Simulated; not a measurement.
# CH₂B (doublet): wave-function methods side by side at scale of all distances = 0.878, cc-pVDZ, part 2 of 2

Gaussian basis; cc-pVDZ, core rule «outside noble gas», up to 2 orbitals frozen. The steps go on from the part before.

## (9) CASSCF and MRCISD+Q, 3 electrons in 3 orbitals

in.yaml reads:

```yaml
crystal:
  periodic: [false, false, false]
  atoms:
    - {symbol: B, position_ang: [0.000000, 0.000000, 0.725668]}
    - {symbol: C, position_ang: [0.000000, 0.000000, -0.487592]}
    - {symbol: H, position_ang: [0.000000, -0.812289, -0.986603]}
    - {symbol: H, position_ang: [0.000000, 0.812289, -0.986603]}
basis:
  gaussian: {orbitals: cc-pVDZ}
magnetization: {spin_polarized: false, initial_magnetization: 1}
correlation: {method: fic_mrcisd_q, electrons: outside_noble_gas, active_space: {window: {electrons: 3, orbitals: 3}}}
```

The run is started by

```console
$ dft run in.yaml --threads 1 --pin off --events-out ev --progress --plain --max-ram 2393MiB
```

Standard output (excerpt; [...] marks lines left out):

```text
Functional definition: HF
  name "HF"
  cite "Fock, Z. Phys. 61, 126 (1930) doi:10.1007/BF01340294"
  parent pbe
[...]
350 factors; integrals over basis functions are off by at most 6.2e-4 eV
[...]
mean field -1728.16410221 eV, -63.5088593645 hartree, gradient 1.7e-6 eV, S^2 0.750000; 4 other end points of the search recorded, 0 dependent functions left out
reference -1728.16410221 eV, -63.5088593645 hartree; 7, 6 occupied and 31, 32 virtual orbitals, 350 factors
state -1728.70803432 eV, -63.5288485008 hartree
contracted CI cycle   1: correlation 0.00000000 eV, 0.0000000000 hartree, residual 1.97e1 eV
contracted CI cycle   2: correlation -4.62784947 eV, -0.1700703310 hartree, residual 2.91e0 eV
contracted CI cycle   3: correlation -4.75555407 eV, -0.1747633887 hartree, residual 7.53e-1 eV
contracted CI cycle   4: correlation -4.76562836 eV, -0.1751336120 hartree, residual 2.29e-1 eV
[...]
contracted CI cycle   3: correlation -4.62886450 eV, -0.1701076327 hartree, residual 8.18e-1 eV
contracted CI cycle   4: correlation -4.64214030 eV, -0.1705955096 hartree, residual 3.45e-1 eV
contracted CI cycle   5: correlation -4.64486649 eV, -0.1706956951 hartree, residual 1.48e-1 eV
contracted CI cycle   6: correlation -4.64534619 eV, -0.1707133239 hartree, residual 5.39e-2 eV
contracted CI cycle   7: correlation -4.64539829 eV, -0.1707152383 hartree, residual 1.77e-2 eV
contracted CI cycle   8: correlation -4.64540359 eV, -0.1707154333 hartree, residual 6.28e-3 eV
contracted CI cycle   9: correlation -4.64540429 eV, -0.1707154590 hartree, residual 2.19e-3 eV
contracted CI cycle  10: correlation -4.64540438 eV, -0.1707154620 hartree, residual 6.37e-4 eV
state -1726.79836831 eV, -63.4586695693 hartree; corrected -1731.79046009 eV, -63.6421255587 hartree
state -1728.70803432 eV, -63.5288485008 hartree; corrected -1733.81892032 eV, -63.7166700971 hartree
Total energy: -1733.81892032 eV, -63.7166700971 hartree
```

Run time: 0.99 s. Hardware: 1 thread of Arm Neoverse V1, shared host.

From the report: 5 determinants; active occupations 1.94, 1.00, 0.06.

## (10) CASSCF and NEVPT2, 3 electrons in 3 orbitals

Changes to in.yaml since step 9:

```diff
@@ -10,2 +10,2 @@
 magnetization: {spin_polarized: false, initial_magnetization: 1}
-correlation: {method: fic_mrcisd_q, electrons: outside_noble_gas, active_space: {window: {electrons: 3, orbitals: 3}}}
+correlation: {method: sc_nevpt2, electrons: outside_noble_gas, active_space: {window: {electrons: 3, orbitals: 3}}}
```

The command is unchanged.

Standard output (excerpt; [...] marks lines left out):

```text
Functional definition: HF
  name "HF"
  cite "Fock, Z. Phys. 61, 126 (1930) doi:10.1007/BF01340294"
  parent pbe
[...]
350 factors; integrals over basis functions are off by at most 6.2e-4 eV
[...]
mean field -1728.16410221 eV, -63.5088593645 hartree, gradient 1.7e-6 eV, S^2 0.750000; 4 other end points of the search recorded, 0 dependent functions left out
reference -1728.16410221 eV, -63.5088593645 hartree; 7, 6 occupied and 31, 32 virtual orbitals, 350 factors
state -1728.70803432 eV, -63.5288485008 hartree
state -1728.70803432 eV, -63.5288485008 hartree; corrected -1733.14469054 eV, -63.6918926095 hartree
state -1726.79836831 eV, -63.4586695693 hartree
state -1726.79836831 eV, -63.4586695693 hartree; corrected -1730.83297445 eV, -63.6069386104 hartree
state -1728.70803432 eV, -63.5288485008 hartree; corrected -1733.14469054 eV, -63.6918926095 hartree
Total energy: -1733.14469054 eV, -63.6918926095 hartree
```

Run time: 0.6 s. Hardware: 1 thread of Arm Neoverse V1, shared host.

From the report: 5 determinants; active occupations 1.94, 1.00, 0.06.

## (11) CASSCF and MRCISD+Q, 9 electrons in 10 orbitals

Changes to in.yaml since step 10:

```diff
@@ -10,2 +10,2 @@
 magnetization: {spin_polarized: false, initial_magnetization: 1}
-correlation: {method: sc_nevpt2, electrons: outside_noble_gas, active_space: {window: {electrons: 3, orbitals: 3}}}
+correlation: {method: fic_mrcisd_q, electrons: outside_noble_gas, active_space: {window: {electrons: 9, orbitals: 10}, shells: [{species: B, l: s, shell: 2}, {species: B, l: p, shell: 2}, {species: C, l: s, shell: 2}, {species: C, l: p, shell: 2}, {species: H, l: s, shell: 1}]}}
```

Same command.

Standard output (excerpt; [...] marks lines left out):

```text
Functional definition: HF
  name "HF"
  cite "Fock, Z. Phys. 61, 126 (1930) doi:10.1007/BF01340294"
  parent pbe
[...]
697 factors; integrals over basis functions are off by at most 1.8e-7 eV
[...]
mean field -1728.16413017 eV, -63.5088603921 hartree, gradient 1.7e-6 eV, S^2 0.750000; 4 other end points of the search recorded, 0 dependent functions left out
reference -1728.16413017 eV, -63.5088603921 hartree; 7, 6 occupied and 31, 32 virtual orbitals, 697 factors
state -1730.74746338 eV, -63.6037961365 hartree
contracted CI cycle   1: correlation 0.00000000 eV, 0.0000000000 hartree, residual 1.55e1 eV
contracted CI cycle   2: correlation -2.85942199 eV, -0.1050818199 hartree, residual 3.12e0 eV
contracted CI cycle   3: correlation -2.97248636 eV, -0.1092368589 hartree, residual 6.34e-1 eV
contracted CI cycle   4: correlation -2.97725655 eV, -0.1094121602 hartree, residual 1.55e-1 eV
contracted CI cycle   5: correlation -2.97753381 eV, -0.1094223494 hartree, residual 3.81e-2 eV
contracted CI cycle   6: correlation -2.97754949 eV, -0.1094229256 hartree, residual 9.64e-3 eV
contracted CI cycle   7: correlation -2.97755049 eV, -0.1094229624 hartree, residual 2.52e-3 eV
contracted CI cycle   8: correlation -2.97755056 eV, -0.1094229649 hartree, residual 6.57e-4 eV
state -1730.74746338 eV, -63.6037961365 hartree; corrected -1733.85634211 eV, -63.7180453225 hartree
Total energy: -1733.85634211 eV, -63.7180453225 hartree
Checks for a lower state left out: starts, orbital_swaps
```

It took 9 s on 1 thread of Arm Neoverse V1, shared host; peak memory 0.54 GiB.

From the report: 13,328 determinants; active occupations 1.99, 1.98, 1.98, 1.95, 1.00, 0.05, 0.02, 0.02, 0.01, 0.01.

## (12) CASSCF and NEVPT2, 9 electrons in 10 orbitals

in.yaml reads:

```yaml
crystal:
  periodic: [false, false, false]
  atoms:
    - {symbol: B, position_ang: [0.000000, 0.000000, 0.725668]}
    - {symbol: C, position_ang: [0.000000, 0.000000, -0.487592]}
    - {symbol: H, position_ang: [0.000000, -0.812289, -0.986603]}
    - {symbol: H, position_ang: [0.000000, 0.812289, -0.986603]}
basis:
  gaussian: {orbitals: cc-pVDZ}
magnetization: {spin_polarized: false, initial_magnetization: 1}
correlation: {method: sc_nevpt2, electrons: outside_noble_gas, active_space: {window: {electrons: 9, orbitals: 10}, shells: [{species: B, l: s, shell: 2}, {species: B, l: p, shell: 2}, {species: C, l: s, shell: 2}, {species: C, l: p, shell: 2}, {species: H, l: s, shell: 1}]}}
```

The command is unchanged.

Standard output:

```text
Functional definition: HF
  name "HF"
  cite "Fock, Z. Phys. 61, 126 (1930) doi:10.1007/BF01340294"
  parent pbe
  exchange = exact_x
  correlation = 0
697 factors; integrals over basis functions are off by at most 1.8e-7 eV
mean field evaluation 1: about -1725.2647 eV, gradient 2.9e1 eV
mean field evaluation 2: about -1725.2663 eV, gradient 2.9e1 eV
mean field evaluation 4: about -1728.0696 eV, gradient 3.0e0 eV
mean field evaluation 8: about -1728.1641 eV, gradient 7.4e-4 eV
mean field evaluation 16: about -1726.2778 eV, gradient 8.5e-6 eV
mean field evaluation 32: about -1726.2778 eV, gradient 1.0e-2 eV
mean field -1728.16413017 eV, -63.5088603921 hartree, gradient 1.7e-6 eV, S^2 0.750000; 4 other end points of the search recorded, 0 dependent functions left out
reference -1728.16413017 eV, -63.5088603921 hartree; 7, 6 occupied and 31, 32 virtual orbitals, 697 factors
state -1730.74746338 eV, -63.6037961365 hartree
state -1730.74746338 eV, -63.6037961365 hartree; corrected -1733.20699069 eV, -63.6941820978 hartree
Total energy: -1733.20699069 eV, -63.6941820978 hartree
Checks for a lower state left out: starts, orbital_swaps
```

Wall time 6 s (1 thread of Arm Neoverse V1, shared host).

From the report: 13,328 determinants; active occupations 1.99, 1.98, 1.98, 1.95, 1.00, 0.05, 0.02, 0.02, 0.01, 0.01.

## (13) Natural occupations

Natural occupations of the CASSCF valence state about the gap (report; correlated orbitals 1 to 10): 1.988, 1.977, 1.976, 1.952, 1.002, 0.048, 0.018, 0.015, 0.013, 0.011. The count of effectively unpaired electrons, Σ n²(2 − n)², is 1.03; a single determinant of this spin has 1.

## (14) The ladder

The yardstick is UCCSDT(Q), where the cluster series has nearly closed. Rows without a time come out of other runs: HF, MP2 and CCSD of CCSD(T), CCSDT of CCSDT(Q), CASSCF and MRCISD of the multireference runs.

Differences are taken before rounding.

```csv
method,energy from the lowest RHF (kcal/mol),from UCCSDT(Q) (kcal/mol),time
RHF,0.00,+131.77,
UHF,-1.83,+129.94,
RMP2,-112.50,+19.26,
UMP2,-112.16,+19.61,
CISD,-120.31,+11.46,1.2 s
RCCSD,-127.11,+4.66,
UCCSD,-127.14,+4.63,
RCCSD(T),-131.05,+0.72,1 s
UCCSD(T),-131.04,+0.73,1.2 s
BCCD(T),-131.05,+0.72,1.3 s
RCCSDT,-131.53,+0.23,
UCCSDT,-131.54,+0.23,
RCCSDT(Q),-131.75,+0.02,13 s
UCCSDT(Q),-131.77,0,11 s
CASSCF pair,-12.54,+119.22,
NEVPT2 pair,-114.86,+16.91,0.6 s
MRCISD pair,-122.47,+9.30,
MRCISD+Q pair,-130.40,+1.36,0.99 s
CASSCF valence,-59.57,+72.19,
NEVPT2 valence,-116.29,+15.48,6 s
MRCISD valence,-128.24,+3.53,
MRCISD+Q valence,-131.27,+0.50,9 s
```

Among the levels timed on like hardware and quicker than the yardstick, those that no quicker one beats, quickest first: NEVPT2 pair (0.6 s, +16.91 kcal/mol); MRCISD+Q pair (0.99 s, +1.36 kcal/mol); RCCSD(T) (1 s, +0.72 kcal/mol); MRCISD+Q valence (9 s, +0.50 kcal/mol).

## (15) Outcome

What follows sums up all 2 parts.

```
                         quantity                                                                     value
   UCCSDT(Q) below the RHF energy                                                                -5.7140 eV
              RMP2 from UCCSDT(Q)                                                           +19.26 kcal/mol
              UMP2 from UCCSDT(Q)                                                           +19.61 kcal/mol
             RCCSD from UCCSDT(Q)                                                            +4.66 kcal/mol
          RCCSD(T) from UCCSDT(Q)                                                            +0.72 kcal/mol
          UCCSD(T) from UCCSDT(Q)                                                            +0.73 kcal/mol
         RCCSDT(Q) from UCCSDT(Q)                                                            +0.02 kcal/mol
       NEVPT2 pair from UCCSDT(Q)                                                           +16.91 kcal/mol
     MRCISD+Q pair from UCCSDT(Q)                                                            +1.36 kcal/mol
    NEVPT2 valence from UCCSDT(Q)                                                           +15.48 kcal/mol
levels within 1 kcal/mol (43 meV)  RCCSD(T), UCCSD(T), BCCD(T), RCCSDT, UCCSDT, RCCSDT(Q), MRCISD+Q valence
                    T1 diagnostic                                                                     0.020
   effectively unpaired electrons                                                                      1.03
```

RCCSD(T) lands +0.72 kcal/mol from the yardstick (0.5 % of the correlation energy). One determinant dominates. Of the multireference levels listed MRCISD+Q valence comes nearest in total energy (+0.50 kcal/mol), which doesn't show that its space is the better one. These misses are within one basis, not against nature; the frozen cores of restricted and unrestricted runs differ, which can shift their rows.

For cost: MRCISD+Q valence gets within 0.50 kcal/mol in 9 s, where UCCSDT(Q) took 11 s; the quickest level in the cost chart, NEVPT2 pair, takes 0.6 s and misses by 16.91 kcal/mol.
